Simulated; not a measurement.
## Property card for HgI

HgI:
```yaml
crystal:
  lattice:
    - [-2.34870, 2.34870, 5.78631]
    - [2.34870, -2.34870, 5.78631]
    - [2.34870, 2.34870, -5.78631]
  atoms:
    - { symbol: Hg, position: [0.88771, 0.88771, 0.00000] }
    - { symbol: Hg, position: [0.11229, 0.11229, 0.00000] }
    - { symbol: I, position: [0.64980, 0.64980, 0.00000] }
    - { symbol: I, position: [0.35020, 0.35020, 0.00000] }
```

Space group I4/mmm (No. 139); conventional cell a = b = 4.697 Å, c = 11.573 Å, α = β = γ = 90.00°.

Method: LDA in a plane-wave PAW code. Geometry: relaxed at this level of theory. Other levels are named where they apply.

### Cell and energy

```json
{
  "volume_per_atom": "31.92 Å³",
  "density": "8.52 g/cm³",
  "Formation energy from the elements (no fitted shifts)": "-0.21 eV/atom"
}
```

### Electronic structure

```json
{
  "band_gap": "0.90 eV (indirect)",
  "valence_band_maximum": "on the S0–Γ line, 31 % of the way from S0 (k = 0.201, -0.201, 0.201 in fractions of the reciprocal vectors)",
  "conduction_band_minimum": "on the Γ–M line, 63 % of the way from Γ (2 equivalent valleys)",
  "smallest_direct_gap_on_the_standard_path": "1.67 eV",
  "electron_effective_mass": "0.062, 0.53, 0.53 mₑ (principal values)",
  "hole_effective_mass": "0.21, 0.30, 3.1 mₑ (principal values)",
  "HSE06 gap on the LDA cell": "1.75 eV",
  "Gap with spin–orbit coupling": "0.86 eV"
}
```

### Mechanics

```json
{
 "Bulk modulus (Birch–Murnaghan fit)": "23.2 GPa",
 "Pressure derivative B′": "7.6"
}
```

Measured values beside these (the calculation is for a static lattice, so differences also hold thermal and zero-point effects unless the basis says static lattice):

| quantity | measured | LDA | basis and source |
|---|---|---|---|
| ΔH_f (eV/atom) | -0.31 | -0.21 | room temperature; 298 K; as given in Amanda Wang, Ryan Kingsbury, Matthew McDermott et al., Scientific Reports (2021), doi:10.1038/s41598-021-94550-5 |

The workflow started from a Materials Project entry (that database holds measured and hypothetical structures alike); the Crystallography Open Database files this formula in space group No. 139, but the cells were not matched. Whether it is the stable phase at ambient conditions was not checked. Symmetry was held in the LDA relaxation; its stability against distortions is not shown here. A crystal of weakly bound molecules computed without a dispersion correction: the cell and the soft elastic constants depend strongly on that. The references are the lowest solids computed at this level, not always the standard phases. Scalar-relativistic: spin–orbit coupling is off unless named, which matters more the heavier the elements.

Potentials: the later of the program's two PAW sets.
